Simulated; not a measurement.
# NH2O (doublet): PBE, r2SCAN, PBE0, B3LYP, wB97M-V, B2PLYP, RPA-PBE over vertical spin and charge gaps, cc-pVTZ, part 2 of 3

Gaussian basis; cc-pVTZ, all electrons in the functionals, frozen cores in the correlation of double hybrids and RPA. Earlier steps stand in the parts before.

## Step 12: PBE0, charge 1, singlet

in.yaml

```yaml
crystal:
  periodic: [false, false, false]
  atoms:
    - {symbol: N, position_ang: [0.000000, -0.176115, 0.698274]}
    - {symbol: O, position_ang: [0.000000, 0.150778, -0.615224]}
    - {symbol: H, position_ang: [0.000000, 0.752120, 1.135262]}
    - {symbol: H, position_ang: [0.000000, -0.698120, -1.073059]}
basis:
  gaussian: {orbitals: cc-pVTZ}
total_charge: 1
magnetization: {spin_polarized: true, initial_magnetization: 0}
hamiltonian: {xc: {name: PBE0}}
output: {orbitals: {seedname: orbitals}}
```

Command:

```sh
$ dft run in.yaml --threads 1 --pin off --events-out ev --progress --plain --max-ram 2816MiB --backend cpu
```

Log, shortened:

```text
Functional definition: PBE0
  name "PBE0"
  cite "Adamo & Barone, J. Chem. Phys. 110, 6158 (1999) doi:10.1063/1.478522"
  cite "Perdew, Burke & Ernzerhof, Phys. Rev. Lett. 77, 3865 (1996) doi:10.1103/PhysRevLett.77.3865"
  parent pbe
[...]
465 factors; their error is unknown
[...]
mean field -3554.19707295 eV, -130.6143333095 hartree, gradient 2.0e-6 eV, S^2 0.000000; 2 other end points of the search recorded, 0 dependent functions left out
reference -3554.19708607 eV, -130.6143337918 hartree; 8, 8 occupied and 80, 80 virtual orbitals, 465 factors
Total energy: -3554.19708607 eV, -130.6143337918 hartree
```

Run time: 2.3 s. Hardware: 1 thread of AMD EPYC 7R13, shared host.

From the report: ⟨S²⟩ of the determinant 0.000 (pure singlet: 0.00).

From charge 0, doublet: +232.9 kcal/mol.

## Step 13: PBE0, charge 1, triplet

Changes to in.yaml since step 12:

```diff
@@ -10,3 +10,3 @@
 total_charge: 1
-magnetization: {spin_polarized: true, initial_magnetization: 0}
+magnetization: {spin_polarized: true, initial_magnetization: 2}
 hamiltonian: {xc: {name: PBE0}}
```

Command:

```sh
$ dft run in.yaml --threads 2 --pin off --events-out ev --progress --plain --max-ram 16896MiB --backend cuda --devices 0, --max-vram 18GiB
```

Log, shortened:

```text
Functional definition: PBE0
  name "PBE0"
  cite "Adamo & Barone, J. Chem. Phys. 110, 6158 (1999) doi:10.1063/1.478522"
  cite "Perdew, Burke & Ernzerhof, Phys. Rev. Lett. 77, 3865 (1996) doi:10.1103/PhysRevLett.77.3865"
  parent pbe
[...]
465 factors; their error is unknown
[...]
mean field -3553.01194311 eV, -130.5707805914 hartree, gradient 5.9e-5 eV, S^2 2.007068; 0 other end points of the search recorded, 0 dependent functions left out
reference -3553.01195596 eV, -130.5707810634 hartree; 9, 7 occupied and 79, 81 virtual orbitals, 465 factors
Total energy: -3553.01195596 eV, -130.5707810634 hartree
```

It took 1.4 s on 1 × H100 (card shared with other runs) with 2 threads of AMD EPYC 7R13, shared host; peak host memory 0.8 GiB.

From the report: ⟨S²⟩ of the determinant 2.007 (pure triplet: 2.00).

From charge 0, doublet: +260.2 kcal/mol.

## Step 14: B3LYP, charge 0, doublet

Changes to in.yaml since step 13:

```diff
@@ -9,5 +9,3 @@
   gaussian: {orbitals: cc-pVTZ}
-total_charge: 1
-magnetization: {spin_polarized: true, initial_magnetization: 2}
-hamiltonian: {xc: {name: PBE0}}
-output: {orbitals: {seedname: orbitals}}
+magnetization: {spin_polarized: true, initial_magnetization: 1}
+hamiltonian: {xc: {name: B3LYP}}
```

Launched as before.

Log, shortened:

```text
Functional definition: B3LYP
  name "B3LYP"
  cite "Stephens, Devlin, Chabalowski & Frisch, J. Phys. Chem. 98, 11623 (1994) doi:10.1021/j100096a001"
  cite "Becke, Phys. Rev. A 38, 3098 (1988) doi:10.1103/PhysRevA.38.3098"
  cite "Lee, Yang & Parr, Phys. Rev. B 37, 785 (1988) doi:10.1103/PhysRevB.37.785"
  cite "Vosko, Wilk & Nusair, Can. J. Phys. 58, 1200 (1980) doi:10.1139/p80-159"
[...]
462 factors; their error is unknown
[...]
mean field -3568.24439429 eV, -131.1305628473 hartree, gradient 3.2e-5 eV, S^2 0.753780; 0 other end points of the search recorded, 0 dependent functions left out
reference -3568.24453339 eV, -131.1305679592 hartree; 9, 8 occupied and 79, 80 virtual orbitals, 462 factors
Total energy: -3568.24453339 eV, -131.1305679592 hartree
```

It took 2.2 s on 1 × H100 (card shared with other runs) with 2 threads of AMD EPYC 7R13, shared host; peak host memory 0.8 GiB.

From the report: ⟨S²⟩ of the determinant 0.754 (pure doublet: 0.75).

## Step 15: B3LYP, charge 0, quartet

Changes to in.yaml since step 14:

```diff
@@ -9,3 +9,3 @@
   gaussian: {orbitals: cc-pVTZ}
-magnetization: {spin_polarized: true, initial_magnetization: 1}
+magnetization: {spin_polarized: true, initial_magnetization: 3}
 hamiltonian: {xc: {name: B3LYP}}
```

The command is unchanged.

Log, shortened:

```text
Functional definition: B3LYP
  name "B3LYP"
  cite "Stephens, Devlin, Chabalowski & Frisch, J. Phys. Chem. 98, 11623 (1994) doi:10.1021/j100096a001"
  cite "Becke, Phys. Rev. A 38, 3098 (1988) doi:10.1103/PhysRevA.38.3098"
  cite "Lee, Yang & Parr, Phys. Rev. B 37, 785 (1988) doi:10.1103/PhysRevB.37.785"
  cite "Vosko, Wilk & Nusair, Can. J. Phys. 58, 1200 (1980) doi:10.1139/p80-159"
[...]
462 factors; their error is unknown
[...]
mean field -3560.95116965 eV, -130.8625417854 hartree, gradient 3.4e-5 eV, S^2 3.757418; 3 other end points of the search recorded, 0 dependent functions left out
reference -3560.95137315 eV, -130.8625492636 hartree; 10, 7 occupied and 78, 81 virtual orbitals, 462 factors
Total energy: -3560.95137315 eV, -130.8625492636 hartree
```

Wall time 4.3 s (1 × H100 (card shared with other runs) with 2 threads of AMD EPYC 7R13, shared host); peak host memory 0.81 GiB.

From the report: ⟨S²⟩ of the determinant 3.757 (pure quartet: 3.75).

From charge 0, doublet: +168.2 kcal/mol.

## Step 16: B3LYP, charge 1, singlet

Changes to in.yaml since step 15:

```diff
@@ -9,3 +9,4 @@
   gaussian: {orbitals: cc-pVTZ}
-magnetization: {spin_polarized: true, initial_magnetization: 3}
+total_charge: 1
+magnetization: {spin_polarized: true, initial_magnetization: 0}
 hamiltonian: {xc: {name: B3LYP}}
```

Command:

```sh
$ dft run in.yaml --threads 1 --pin off --events-out ev --progress --plain --max-ram 2816MiB --backend cpu
```

Log, shortened:

```text
Functional definition: B3LYP
  name "B3LYP"
  cite "Stephens, Devlin, Chabalowski & Frisch, J. Phys. Chem. 98, 11623 (1994) doi:10.1021/j100096a001"
  cite "Becke, Phys. Rev. A 38, 3098 (1988) doi:10.1103/PhysRevA.38.3098"
  cite "Lee, Yang & Parr, Phys. Rev. B 37, 785 (1988) doi:10.1103/PhysRevB.37.785"
  cite "Vosko, Wilk & Nusair, Can. J. Phys. 58, 1200 (1980) doi:10.1139/p80-159"
[...]
462 factors; their error is unknown
[...]
mean field -3558.15251663 eV, -130.7596931836 hartree, gradient 3.6e-6 eV, S^2 0.000000; 1 other end points of the search recorded, 0 dependent functions left out
reference -3558.15264832 eV, -130.7596980232 hartree; 8, 8 occupied and 80, 80 virtual orbitals, 462 factors
Total energy: -3558.15264832 eV, -130.7596980232 hartree
```

Run time: 2.3 s. Hardware: 1 thread of AMD EPYC 7R13, shared host.

From the report: ⟨S²⟩ of the determinant 0.000 (pure singlet: 0.00).

From charge 0, doublet: +232.7 kcal/mol.

## Step 17: B3LYP, charge 1, triplet

Changes to in.yaml since step 16:

```diff
@@ -10,3 +10,3 @@
 total_charge: 1
-magnetization: {spin_polarized: true, initial_magnetization: 0}
+magnetization: {spin_polarized: true, initial_magnetization: 2}
 hamiltonian: {xc: {name: B3LYP}}
```

Command:

```sh
$ dft run in.yaml --threads 2 --pin off --events-out ev --progress --plain --max-ram 16896MiB --backend cuda --devices 0, --max-vram 18GiB
```

Log, shortened:

```text
Functional definition: B3LYP
  name "B3LYP"
  cite "Stephens, Devlin, Chabalowski & Frisch, J. Phys. Chem. 98, 11623 (1994) doi:10.1021/j100096a001"
  cite "Becke, Phys. Rev. A 38, 3098 (1988) doi:10.1103/PhysRevA.38.3098"
  cite "Lee, Yang & Parr, Phys. Rev. B 37, 785 (1988) doi:10.1103/PhysRevB.37.785"
  cite "Vosko, Wilk & Nusair, Can. J. Phys. 58, 1200 (1980) doi:10.1139/p80-159"
[...]
462 factors; their error is unknown
[...]
mean field -3556.85218476 eV, -130.7119068690 hartree, gradient 4.2e-5 eV, S^2 2.006371; 0 other end points of the search recorded, 0 dependent functions left out
reference -3556.85231263 eV, -130.7119115680 hartree; 9, 7 occupied and 79, 81 virtual orbitals, 462 factors
Total energy: -3556.85231263 eV, -130.7119115680 hartree
```

Wall time 1.6 s (1 × H100 (card shared with other runs) with 2 threads of AMD EPYC 7R13, shared host); peak host memory 0.8 GiB.

From the report: ⟨S²⟩ of the determinant 2.006 (pure triplet: 2.00).

From charge 0, doublet: +262.7 kcal/mol.

## Step 18: wB97M-V, charge 0, doublet

Changes to in.yaml since step 17:

```diff
@@ -9,4 +9,4 @@
   gaussian: {orbitals: cc-pVTZ}
-total_charge: 1
-magnetization: {spin_polarized: true, initial_magnetization: 2}
-hamiltonian: {xc: {name: B3LYP}}
+magnetization: {spin_polarized: true, initial_magnetization: 1}
+hamiltonian: {xc: {name: wB97M-V}}
+output: {forces: true, orbitals: {seedname: orbitals}}
```

Launched as before.

Log:

```text
Functional definition: wB97M-V
  name "wB97M-V"
  cite "Mardirossian & Head-Gordon, J. Chem. Phys. 144, 214110 (2016) doi:10.1063/1.4952647"
  cite "Becke, J. Chem. Phys. 107, 8554 (1997) doi:10.1063/1.475007"
  cite "Vydrov & Van Voorhis, J. Chem. Phys. 133, 244103 (2010) doi:10.1063/1.3521275"
  # Of w^i u^j: cxij and so on, Table III.
  parameter omega = 0.3/bohr
  parameter cx = 0.15
  parameter cx01 = 1.007
  parameter cx10 = 0.259
  parameter css00 = 0.443
  parameter css04 = -1.437
  parameter css10 = -4.535
  parameter css20 = -3.390
  parameter css43 = 4.278
  parameter cos00 = 1.000
  parameter cos10 = 1.358
  parameter cos20 = 2.924
  parameter cos21 = -8.812
  parameter cos60 = -1.390
  parameter cos61 = 9.142
  parameter b = 6.0
  parameter c = 0.01
  gx(w, u) = 1 - cx + cx01*u + cx10*w
  gss(w, u) = css00 + css04*u^4 + css10*w + css20*w^2 + css43*w^4*u^3
  gos(w, u) = cos00 + cos10*w + (cos20 + cos21*u)*w^2 + (cos60 + cos61*u)*w^6
  exchange = spin_sum(e_x_unif_sr(omega)*gx(b97_w, b97_u_x)) + cx*exact_x_sr(omega) + exact_x_lr(omega)
  correlation = spin_sum(e_c_pw_mod_same_spin*gss(b97_w, b97_u_same))
      + integral(e_c_pw_mod_opposite_spin*gos(b97_w_opposite, b97_u_opposite)) + vv10(b, c)
462 factors; their error is unknown
96 factors; integrals over basis functions are off by at most 2.1e-5 eV
mean field evaluation 1: about -3565.5749 eV, gradient 1.9e1 eV
mean field evaluation 2: about -3566.3698 eV, gradient 1.3e1 eV
mean field evaluation 4: about -3566.8985 eV, gradient 1.0e0 eV
mean field evaluation 8: about -3566.9079 eV, gradient 3.8e-2 eV
mean field evaluation 16: about -3566.8998 eV, gradient 2.2e-5 eV
mean field -3566.89978363 eV, -131.0811493169 hartree, gradient 2.2e-5 eV, S^2 0.753214; 0 other end points of the search recorded, 0 dependent functions left out
the calculation of the forces begins
reference -3566.89980805 eV, -131.0811502145 hartree; 9, 8 occupied and 79, 80 virtual orbitals, 462 factors
Total energy: -3566.89980805 eV, -131.0811502145 hartree
Atom 0 at     0.000000    -0.176115     0.698274 Å, force    -0.000000    -0.024475     0.333382 eV/Å
Atom 1 at     0.000000     0.150778    -0.615224 Å, force    -0.000000     0.062713    -0.322113 eV/Å
Atom 2 at     0.000000     0.752120     1.135262 Å, force     0.000000    -0.076471    -0.057991 eV/Å
Atom 3 at     0.000000    -0.698120    -1.073059 Å, force     0.000000     0.038232     0.046721 eV/Å
Dipole moment:    -0.000000     0.011116    -0.153528 e Å
```

Run time: 3.6 s. Hardware: 1 × H100 (card shared with other runs) with 2 threads of AMD EPYC 7R13, shared host; peak host memory 0.85 GiB.

From the report: ⟨S²⟩ of the determinant 0.753 (pure doublet: 0.75).

## Step 19: wB97M-V, charge 0, quartet

Changes to in.yaml since step 18:

```diff
@@ -9,3 +9,3 @@
   gaussian: {orbitals: cc-pVTZ}
-magnetization: {spin_polarized: true, initial_magnetization: 1}
+magnetization: {spin_polarized: true, initial_magnetization: 3}
 hamiltonian: {xc: {name: wB97M-V}}
```

The command is unchanged.

Log:

```text
Functional definition: wB97M-V
  name "wB97M-V"
  cite "Mardirossian & Head-Gordon, J. Chem. Phys. 144, 214110 (2016) doi:10.1063/1.4952647"
  cite "Becke, J. Chem. Phys. 107, 8554 (1997) doi:10.1063/1.475007"
  cite "Vydrov & Van Voorhis, J. Chem. Phys. 133, 244103 (2010) doi:10.1063/1.3521275"
  # Of w^i u^j: cxij and so on, Table III.
  parameter omega = 0.3/bohr
  parameter cx = 0.15
  parameter cx01 = 1.007
  parameter cx10 = 0.259
  parameter css00 = 0.443
  parameter css04 = -1.437
  parameter css10 = -4.535
  parameter css20 = -3.390
  parameter css43 = 4.278
  parameter cos00 = 1.000
  parameter cos10 = 1.358
  parameter cos20 = 2.924
  parameter cos21 = -8.812
  parameter cos60 = -1.390
  parameter cos61 = 9.142
  parameter b = 6.0
  parameter c = 0.01
  gx(w, u) = 1 - cx + cx01*u + cx10*w
  gss(w, u) = css00 + css04*u^4 + css10*w + css20*w^2 + css43*w^4*u^3
  gos(w, u) = cos00 + cos10*w + (cos20 + cos21*u)*w^2 + (cos60 + cos61*u)*w^6
  exchange = spin_sum(e_x_unif_sr(omega)*gx(b97_w, b97_u_x)) + cx*exact_x_sr(omega) + exact_x_lr(omega)
  correlation = spin_sum(e_c_pw_mod_same_spin*gss(b97_w, b97_u_same))
      + integral(e_c_pw_mod_opposite_spin*gos(b97_w_opposite, b97_u_opposite)) + vv10(b, c)
462 factors; their error is unknown
96 factors; integrals over basis functions are off by at most 2.1e-5 eV
mean field evaluation 1: about -3557.8814 eV, gradient 1.7e1 eV
mean field evaluation 2: about -3558.2298 eV, gradient 1.8e1 eV
mean field evaluation 4: about -3559.2226 eV, gradient 1.7e0 eV
mean field evaluation 8: about -3559.3358 eV, gradient 1.6e-1 eV
mean field evaluation 16: about -3559.3366 eV, gradient 1.0e-2 eV
mean field -3559.33659132 eV, -130.8032071260 hartree, gradient 3.5e-5 eV, S^2 3.758646; 2 other end points of the search recorded, 0 dependent functions left out
the calculation of the forces begins
reference -3559.33662082 eV, -130.8032082100 hartree; 10, 7 occupied and 78, 81 virtual orbitals, 462 factors
Total energy: -3559.33662082 eV, -130.8032082100 hartree
Atom 0 at     0.000000    -0.176115     0.698274 Å, force    -0.000000     1.204393    -1.295539 eV/Å
Atom 1 at     0.000000     0.150778    -0.615224 Å, force    -0.000000     3.085863     3.581467 eV/Å
Atom 2 at     0.000000     0.752120     1.135262 Å, force     0.000000     0.356274     1.357666 eV/Å
Atom 3 at     0.000000    -0.698120    -1.073059 Å, force     0.000000    -4.646530    -3.643594 eV/Å
Dipole moment:    -0.000000     0.389370     0.668553 e Å
```

It took 8 s on 1 × H100 (card shared with other runs) with 2 threads of AMD EPYC 7R13, shared host; peak host memory 0.85 GiB.

From the report: ⟨S²⟩ of the determinant 3.759 (pure quartet: 3.75).

From charge 0, doublet: +174.4 kcal/mol.

## Step 20: wB97M-V, charge 1, singlet

Changes to in.yaml since step 19:

```diff
@@ -9,4 +9,5 @@
   gaussian: {orbitals: cc-pVTZ}
-magnetization: {spin_polarized: true, initial_magnetization: 3}
+total_charge: 1
+magnetization: {spin_polarized: true, initial_magnetization: 0}
 hamiltonian: {xc: {name: wB97M-V}}
-output: {forces: true, orbitals: {seedname: orbitals}}
+output: {orbitals: {seedname: orbitals}}
```

Command:

```sh
$ dft run in.yaml --threads 1 --pin off --events-out ev --progress --plain --max-ram 2816MiB --backend cpu
```

Log, shortened:

```text
Functional definition: wB97M-V
  name "wB97M-V"
  cite "Mardirossian & Head-Gordon, J. Chem. Phys. 144, 214110 (2016) doi:10.1063/1.4952647"
  cite "Becke, J. Chem. Phys. 107, 8554 (1997) doi:10.1063/1.475007"
  cite "Vydrov & Van Voorhis, J. Chem. Phys. 133, 244103 (2010) doi:10.1063/1.3521275"
  # Of w^i u^j: cxij and so on, Table III.
[...]
  gx(w, u) = 1 - cx + cx01*u + cx10*w
[...]
      + integral(e_c_pw_mod_opposite_spin*gos(b97_w_opposite, b97_u_opposite)) + vv10(b, c)
462 factors; their error is unknown
96 factors; integrals over basis functions are off by at most 2.1e-5 eV
[...]
mean field -3557.05513976 eV, -130.7193653277 hartree, gradient 9.3e-6 eV, S^2 0.000000; 1 other end points of the search recorded, 0 dependent functions left out
reference -3557.05515975 eV, -130.7193660623 hartree; 8, 8 occupied and 80, 80 virtual orbitals, 462 factors
Total energy: -3557.05515975 eV, -130.7193660623 hartree
```

Run time: 6.5 s. Hardware: 1 thread of AMD EPYC 7R13, shared host; peak memory 0.27 GiB.

From the report: ⟨S²⟩ of the determinant 0.000 (pure singlet: 0.00).

From charge 0, doublet: +227.0 kcal/mol.

[end of part 2 of 3]
